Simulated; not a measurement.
# AlHO (singlet): correlated methods under varied settings

What do other methods and options give for AlHO (singlet) at this geometry, and how long do they take?

Method: the settings change from run to run; program: unnamed code, Gaussian basis.

31 further runs of the same task are left out: 12 for a known fault of the program, 4 that didn't finish, 15 set aside as unsound or not needed.

## Step 1: The system

The geometry is a PBE0/def2-TZVP stationary point (not a proven minimum).

3 atoms, charge 0, spin multiplicity 1.

Atoms are counted from 1 here; the program's logs count them from 0.

Bond lengths: Al1–O2 1.594 Å, Al1–H3 1.568 Å. Angles: O2–Al1–H3 180.0°.

## Step 2: CCSD(T) on RHF/cc-pVDZ

File in.yaml:

```yaml
crystal:
  periodic: [false, false, false]
  atoms:
    - {symbol: Al, position_ang: [0.000000, 0.000000, 0.008471]}
    - {symbol: O, position_ang: [0.000000, 0.000000, -1.585277]}
    - {symbol: H, position_ang: [0.000000, 0.000000, 1.576806]}
basis:
  gaussian: {orbitals: cc-pVDZ}
magnetization: {spin_polarized: false}
correlation: {method: ccsd_t, electrons: outside_noble_gas}
scf: {lower_state_search: full}
```

Started as:

```bash
> dft run in.yaml --threads 1 --pin off --events-out ev --progress --plain --max-ram 2393MiB
```

What it wrote, shortened:

```text
Functional definition: HF
  name "HF"
  cite "Fock, Z. Phys. 61, 126 (1930) doi:10.1007/BF01340294"
  parent pbe
[...]
351 factors; integrals over basis functions are off by at most 1.1e-3 eV
[...]
mean field -8634.58715089 eV, -317.3152250619 hartree, gradient 1.6e-6 eV, S^2 0.000000; 0 other end points of the search recorded, 0 dependent functions left out
6 core orbitals not correlated: weight in the atoms' cores, before any rotation towards them, 1.000 or more for the frozen orbitals, at most 0.000 for the correlated occupied ones
reference -8634.58715089 eV, -317.3152250619 hartree; 5, 5 occupied and 26, 26 virtual orbitals, 351 factors
second order -7.28284701 eV of doubles, -0.00000000 eV of singles
cycle   1  -6.81187908 eV  change    4.7e-1 eV  update   1.6e-1
[...]
cycle  13  -7.33599605 eV  change   -5.8e-6 eV  update   1.8e-6
perturbative correction -0.30771785 eV, -0.0113084223 hartree
Total energy: -8642.23086479 eV, -317.5961263666 hartree
```

Run time: 0.27 s. Hardware: 1 thread of Arm Neoverse V2, shared host.

From the report: correlation -7.6437 eV; T1 0.037; largest double amplitude 0.05.

## Step 3: BCCD on RHF/cc-pVDZ

Changes to in.yaml since step 2:

```diff
@@ -9,3 +9,4 @@
 magnetization: {spin_polarized: false}
-correlation: {method: ccsd_t, electrons: outside_noble_gas}
-scf: {lower_state_search: full}
+correlation: {method: bccd, electrons: outside_noble_gas}
+scf: {lower_state_search: off}
+output: {forces: true}
```

The command is unchanged.

What it wrote, shortened:

```text
Functional definition: HF
  name "HF"
  cite "Fock, Z. Phys. 61, 126 (1930) doi:10.1007/BF01340294"
  parent pbe
[...]
351 factors; integrals over basis functions are off by at most 1.1e-3 eV
[...]
mean field -8634.58715089 eV, -317.3152250619 hartree, gradient 1.6e-6 eV, S^2 0.000000; 0 other end points of the search recorded, 0 dependent functions left out
6 core orbitals not correlated: weight in the atoms' cores, before any rotation towards them, 1.000 or more for the frozen orbitals, at most 0.000 for the correlated occupied ones
reference -8634.58715089 eV, -317.3152250619 hartree; 5, 5 occupied and 26, 26 virtual orbitals, 351 factors
second order -7.28284701 eV of doubles, -0.00000000 eV of singles
cycle   1  -6.70375938 eV  change    5.8e-1 eV  update   1.6e-1
[...]
cycle  13  -7.26376702 eV  change   -5.3e-6 eV  update   1.1e-6
[...]
Total energy: -8641.85091791 eV, -317.5821635763 hartree
Atom 0 at     0.000000     0.000000     0.008471 Å, force     0.000000     0.000000     1.571149 eV/Å
Atom 1 at     0.000000     0.000000    -1.585277 Å, force     0.000000     0.000000    -1.570846 eV/Å
Atom 2 at     0.000000     0.000000     1.576806 Å, force    -0.000000     0.000000    -0.000303 eV/Å
Dipole moment:    -0.000000    -0.000000     0.917746 e Å
Checks for a lower state left out: starts, cluster_reference, orbital_swaps, neighbouring_geometries, increment
```

Wall time 0.58 s (1 thread of Arm Neoverse V2, shared host).

From the report: correlation -7.2638 eV; largest double amplitude 0.05.

## Step 4: HF/def2-TZVP

File in.yaml:

```yaml
crystal:
  periodic: [false, false, false]
  atoms:
    - {symbol: Al, position_ang: [0.000000, 0.000000, 0.008471]}
    - {symbol: O, position_ang: [0.000000, 0.000000, -1.585277]}
    - {symbol: H, position_ang: [0.000000, 0.000000, 1.576806]}
basis:
  gaussian: {orbitals: def2-TZVP}
magnetization: {spin_polarized: false}
hamiltonian: {xc: hf}
accuracy: high
output: {orbitals: {seedname: orbitals}}
```

Same command.

What it wrote:

```text
Functional definition: HF
  name "HF"
  cite "Fock, Z. Phys. 61, 126 (1930) doi:10.1007/BF01340294"
  parent pbe
  exchange = exact_x
  correlation = 0
1085 factors; integrals over basis functions are off by at most 3.9e-9 eV
mean field evaluation 1: about -8629.2188 eV, gradient 5.5e1 eV
mean field evaluation 2: about -8629.2235 eV, gradient 5.5e1 eV
mean field evaluation 4: about -8635.8001 eV, gradient 4.9e0 eV
mean field evaluation 8: about -8635.8946 eV, gradient 2.1e-1 eV
mean field evaluation 16: about -8635.8951 eV, gradient 1.9e-8 eV
mean field -8635.89513450 eV, -317.3632925730 hartree, gradient 2.3e-8 eV, S^2 0.000000; 0 other end points of the search recorded, 0 dependent functions left out
reference -8635.89513450 eV, -317.3632925730 hartree; 11, 11 occupied and 63, 63 virtual orbitals, 1085 factors
Total energy: -8635.89513450 eV, -317.3632925730 hartree
```

Run time: 0.73 s. Hardware: 1 thread of Arm Neoverse V2, shared host.

## Step 5: CISDT/6-31G

File in.yaml:

```yaml
crystal:
  periodic: [false, false, false]
  atoms:
    - {symbol: Al, position_ang: [0.000000, 0.000000, 0.008471]}
    - {symbol: O, position_ang: [0.000000, 0.000000, -1.585277]}
    - {symbol: H, position_ang: [0.000000, 0.000000, 1.576806]}
basis:
  gaussian: {orbitals: 6-31G}
correlation: {active_space: {ras: {orbitals: [5, 0, 13], electrons: 10, max_holes: 3, max_particles: 3}, fixed_orbitals: true}}
scf: {lower_state_search: off}
output: {forces: true}
```

The command is unchanged.

What it wrote, shortened:

```text
Functional definition: HF
  name "HF"
  cite "Fock, Z. Phys. 61, 126 (1930) doi:10.1007/BF01340294"
  parent pbe
[...]
248 factors; integrals over basis functions are off by at most 1.1e-4 eV
[...]
mean field -8632.71018488 eV, -317.2462478334 hartree, gradient 2.2e-6 eV, S^2 0.000000; 0 other end points of the search recorded, 0 dependent functions left out
reference -8632.71018488 eV, -317.2462478334 hartree; 11, 11 occupied and 13, 13 virtual orbitals, 248 factors
state -8637.75873302 eV, -317.4317785553 hartree
[...]
Total energy: -8637.75873302 eV, -317.4317785553 hartree
Atom 0 at     0.000000     0.000000     0.008471 Å, force    -0.000000    -0.000000     2.969761 eV/Å
Atom 1 at     0.000000     0.000000    -1.585277 Å, force     0.000000    -0.000000    -3.295187 eV/Å
Atom 2 at     0.000000     0.000000     1.576806 Å, force    -0.000000     0.000000     0.325427 eV/Å
Dipole moment:     0.000000     0.000000     0.893721 e Å
Checks for a lower state left out: starts, cluster_reference, orbital_swaps, neighbouring_geometries, increment
```

It took 0.84 s on 1 thread of Arm Neoverse V2, shared host.

From the report: 29,284 determinants.

## Step 6: CISD/cc-pVDZ

File in.yaml:

```yaml
crystal:
  periodic: [false, false, false]
  atoms:
    - {symbol: Al, position_ang: [0.000000, 0.000000, 0.008471]}
    - {symbol: O, position_ang: [0.000000, 0.000000, -1.585277]}
    - {symbol: H, position_ang: [0.000000, 0.000000, 1.576806]}
basis:
  gaussian: {orbitals: cc-pVDZ}
hamiltonian: {pseudopotentials: {relativity: none}}
correlation: {active_space: {ras: {orbitals: [5, 0, 26], electrons: 10, max_holes: 2, max_particles: 2}, fixed_orbitals: true}}
```

Same command.

What it wrote:

```text
Functional definition: HF
  name "HF"
  cite "Fock, Z. Phys. 61, 126 (1930) doi:10.1007/BF01340294"
  parent pbe
  exchange = exact_x
  correlation = 0
351 factors; integrals over basis functions are off by at most 1.1e-3 eV
mean field evaluation 1: about -8628.1116 eV, gradient 5.2e1 eV
mean field evaluation 2: about -8628.1146 eV, gradient 5.2e1 eV
mean field evaluation 4: about -8634.5128 eV, gradient 4.0e0 eV
mean field evaluation 8: about -8634.5872 eV, gradient 1.3e-3 eV
mean field -8634.58715089 eV, -317.3152250619 hartree, gradient 1.6e-6 eV, S^2 0.000000; 0 other end points of the search recorded, 0 dependent functions left out
reference -8634.58715089 eV, -317.3152250619 hartree; 11, 11 occupied and 26, 26 virtual orbitals, 351 factors
state -8641.38561050 eV, -317.5650638442 hartree
Total energy: -8641.38561050 eV, -317.5650638442 hartree
```

Run time: 0.6 s. Hardware: 1 thread of Arm Neoverse V2, shared host.

From the report: 6,483 determinants.

## Step 7: CCSD on RHF/cc-pVDZ

File in.yaml:

```yaml
crystal:
  periodic: [false, false, false]
  atoms:
    - {symbol: Al, position_ang: [0.000000, 0.000000, 0.008471]}
    - {symbol: O, position_ang: [0.000000, 0.000000, -1.585277]}
    - {symbol: H, position_ang: [0.000000, 0.000000, 1.576806]}
basis:
  gaussian: {orbitals: cc-pVDZ}
magnetization: {spin_polarized: false}
correlation: {method: ccsd, electrons: valence}
```

Launched as before.

What it wrote, shortened:

```text
Functional definition: HF
  name "HF"
  cite "Fock, Z. Phys. 61, 126 (1930) doi:10.1007/BF01340294"
  parent pbe
[...]
351 factors; integrals over basis functions are off by at most 1.1e-3 eV
[...]
mean field -8634.58715089 eV, -317.3152250619 hartree, gradient 1.6e-6 eV, S^2 0.000000; 0 other end points of the search recorded, 0 dependent functions left out
6 core orbitals not correlated: weight in the atoms' cores, before any rotation towards them, 1.000 or more for the frozen orbitals, at most 0.000 for the correlated occupied ones
reference -8634.58715089 eV, -317.3152250619 hartree; 5, 5 occupied and 26, 26 virtual orbitals, 351 factors
second order -7.28284701 eV of doubles, -0.00000000 eV of singles
cycle   1  -6.81187908 eV  change    4.7e-1 eV  update   1.6e-1
[...]
cycle  13  -7.33599605 eV  change   -5.8e-6 eV  update   1.8e-6
Total energy: -8641.92314695 eV, -317.5848179444 hartree
```

Run time: 0.24 s. Hardware: 1 thread of Arm Neoverse V2, shared host.

From the report: correlation -7.3360 eV; T1 0.037; largest double amplitude 0.05.

## Step 8: BCCD(T) on UHF/cc-pVDZ

Changes to in.yaml since step 7:

```diff
@@ -8,3 +8,4 @@
   gaussian: {orbitals: cc-pVDZ}
-magnetization: {spin_polarized: false}
-correlation: {method: ccsd, electrons: valence}
+magnetization: {spin_polarized: true, initial_magnetization: 0}
+correlation: {method: bccd_t, electrons: all}
+scf: {lower_state_search: off}
```

Same command.

What it wrote, shortened:

```text
Functional definition: HF
  name "HF"
  cite "Fock, Z. Phys. 61, 126 (1930) doi:10.1007/BF01340294"
  parent pbe
[...]
351 factors; integrals over basis functions are off by at most 1.1e-3 eV
[...]
mean field -8634.58715089 eV, -317.3152250619 hartree, gradient 9.9e-7 eV, S^2 0.000000; 0 other end points of the search recorded, 0 dependent functions left out
reference -8634.58715089 eV, -317.3152250619 hartree; 11, 11 occupied and 26, 26 virtual orbitals, 351 factors
second order -7.47199722 eV of doubles, -0.00000000 eV of singles
cycle   1  -6.87963103 eV  change    5.9e-1 eV  update   1.6e-1
[...]
cycle  11  -7.44138136 eV  change    1.9e-5 eV  update   9.8e-6
perturbative correction -0.39260940 eV, -0.0144281294 hartree
Total energy: -8642.42114166 eV, -317.6031189125 hartree
Checks for a lower state left out: stability, starts, cluster_reference, orbital_swaps, neighbouring_geometries, increment
```

Run time: 1.2 s. Hardware: 1 thread of Arm Neoverse V2, shared host.

From the report: ⟨S²⟩ of the determinant 0.000 (pure singlet: 0.00); correlation -7.8340 eV; largest double amplitude 0.05.

## Step 9: CCSD(T)/x2c-TZVPPall

File in.yaml:

```yaml
crystal:
  periodic: [false, false, false]
  atoms:
    - {symbol: Al, position_ang: [0.000000, 0.000000, 0.008471]}
    - {symbol: O, position_ang: [0.000000, 0.000000, -1.585277]}
    - {symbol: H, position_ang: [0.000000, 0.000000, 1.576806]}
basis:
  gaussian: {orbitals: x2c-TZVPPall}
magnetization: {spin_polarized: false}
hamiltonian: {xc: {name: PBE}}
correlation: {method: ccsd_t, electrons: outside_noble_gas, diis_vectors: 12}
accuracy: high
output: {forces: true}
```

Launched as before.

What it wrote, shortened:

```text
Functional definition: PBE
  name "PBE"
  cite "Perdew, Burke & Ernzerhof, Phys. Rev. Lett. 77, 3865 (1996) doi:10.1103/PhysRevLett.77.3865"
  parent pbe
[...]
1238 factors; integrals over basis functions are off by at most 3.8e-9 eV
[...]
mean field -8668.26846895 eV, -318.5529906705 hartree, gradient 2.4e-8 eV, S^2 0.000000; 0 other end points of the search recorded, 0 dependent functions left out
6 core orbitals not correlated: weight in the atoms' cores, before any rotation towards them, 1.000 or more for the frozen orbitals, at most 0.000 for the correlated occupied ones
reference -8648.25788451 eV, -317.8176152558 hartree; 5, 5 occupied and 76, 76 virtual orbitals, 1238 factors
second order -9.86312360 eV of doubles, -0.60653088 eV of singles
cycle   1  -8.61588033 eV  change     1.8e0 eV  update   2.2e-1
[...]
cycle  23  -9.50769387 eV  change  -6.1e-11 eV  update  8.8e-10
perturbative correction -0.55025173 eV, -0.0202213781 hartree
[...]
Total energy: -8658.31583011 eV, -318.1872379392 hartree
Relativity: scalar
Atom 0 at     0.000000     0.000000     0.008471 Å, force     0.000000     0.000000     0.665949 eV/Å
Atom 1 at     0.000000     0.000000    -1.585277 Å, force     0.000000    -0.000000    -0.639651 eV/Å
Atom 2 at     0.000000     0.000000     1.576806 Å, force     0.000000     0.000000    -0.026298 eV/Å
Dipole moment:     0.000000     0.000000     0.924574 e Å
```

It took 21 s on 1 thread of Arm Neoverse V2, shared host; peak memory 0.55 GiB.

From the report: correlation -10.0579 eV; T1 0.023; largest double amplitude 0.04. The orbitals are Kohn-Sham ones, so correlation energy and T1 don't compare with those on Hartree-Fock orbitals.

## Step 10: MRCISD+Q(relaxed)(2,7)/6-31G*

File in.yaml:

```yaml
crystal:
  periodic: [false, false, false]
  atoms:
    - {symbol: Al, position_ang: [0.000000, 0.000000, 0.008471]}
    - {symbol: O, position_ang: [0.000000, 0.000000, -1.585277]}
    - {symbol: H, position_ang: [0.000000, 0.000000, 1.576806]}
basis:
  gaussian: {orbitals: "6-31G*", point_charges: [{charge: 1.00, position_ang: [4.678, 0.332, 0.548]}]}
correlation: {method: fic_mrcisd_q_relaxed, electrons: outside_noble_gas, active_space: {window: {electrons: 2, orbitals: 7}, states: [{multiplicity: 1, weights: [0.5, 0.5, 0.5, 1]}]}}
accuracy: high
```

Launched as before.

What it wrote, shortened:

```text
Functional definition: HF
  name "HF"
  cite "Fock, Z. Phys. 61, 126 (1930) doi:10.1007/BF01340294"
  parent pbe
[...]
620 factors; integrals over basis functions are off by at most 3.2e-9 eV
[...]
mean field -8633.97300220 eV, -317.2926555137 hartree, gradient 2.3e-8 eV, S^2 0.000000; 0 other end points of the search recorded, 0 dependent functions left out
reference -8633.97300220 eV, -317.2926555137 hartree; 11, 11 occupied and 25, 25 virtual orbitals, 620 factors
state -8634.57188116 eV, -317.3146639097 hartree
state -8631.06262401 eV, -317.1857010882 hartree
state -8630.62435750 eV, -317.1695950908 hartree
state -8629.00704700 eV, -317.1101600261 hartree
contracted CI cycle   1: correlation 0.00000000 eV, 0.0000000000 hartree, residual 2.35e1 eV
contracted CI cycle   2: correlation -5.58270403 eV, -0.2051605889 hartree, residual 4.73e0 eV
[...]
contracted CI cycle  42: correlation -6.10304244 eV, -0.2242826728 hartree, residual 5.24e-6 eV
contracted CI cycle  43: correlation -6.10304244 eV, -0.2242826728 hartree, residual 2.35e-6 eV
contracted CI cycle  44: correlation -6.10304244 eV, -0.2242826728 hartree, residual 1.36e-6 eV
contracted CI cycle  45: correlation -6.10304244 eV, -0.2242826728 hartree, residual 7.08e-7 eV
contracted CI cycle  46: correlation -6.10304244 eV, -0.2242826728 hartree, residual 1.92e-6 eV
contracted CI cycle  47: correlation -6.10304244 eV, -0.2242826728 hartree, residual 1.20e-6 eV
contracted CI cycle  48: correlation -6.10304244 eV, -0.2242826728 hartree, residual 4.32e-7 eV
contracted CI cycle  49: correlation -6.10304244 eV, -0.2242826728 hartree, residual 2.14e-7 eV
contracted CI cycle  50: correlation -6.10304244 eV, -0.2242826728 hartree, residual 1.35e-7 eV
state -8629.00704700 eV, -317.1101600261 hartree; corrected -8635.90537791 eV, -317.3636690112 hartree
Total energy: -8637.28470086 eV, -317.4143581946 hartree
```

It took 11 s on 1 thread of Arm Neoverse V2, shared host.

From the report: 49 determinants; active occupations (of the averaged states) 1.26, 0.33, 0.20, 0.20, 0.01, 0.00, 0.00.

## Step 11: The runs in one table

```csv
level,correlated,functions,energy (eV),time
CCSD(T) on RHF/cc-pVDZ,outside noble gas,37,-8642.2309,0.27 s
BCCD on RHF/cc-pVDZ,outside noble gas,37,-8641.8509,0.58 s
HF/def2-TZVP,,74,-8635.8951,0.73 s
CISDT/6-31G,outside noble gas,24,-8637.7587,0.84 s
CISD/cc-pVDZ,valence,37,-8641.3856,0.6 s
CCSD on RHF/cc-pVDZ,valence,37,-8641.9231,0.24 s
BCCD(T) on UHF/cc-pVDZ,all,37,-8642.4211,1.2 s
CCSD(T)/x2c-TZVPPall (on PBE orbitals),outside noble gas,87,-8658.3158,21 s
"MRCISD+Q(relaxed)(2,7)/6-31G* (mean of several states, beside a point charge)",outside noble gas,36,-8637.2847,11 s
```

## Step 12: Outcome

```
quantity                                         value
    runs                                             9
quickest                   CCSD on RHF/cc-pVDZ, 0.24 s
 slowest  CCSD(T)/x2c-TZVPPall (on PBE orbitals), 21 s
```

What this shows: Total energies in different bases, with other cores or another treatment of relativity can't be set against each other. CCSD(T)/x2c-TZVPPall (on PBE orbitals) took 86 times as long as CCSD on RHF/cc-pVDZ; the jobs differ in more than the method.
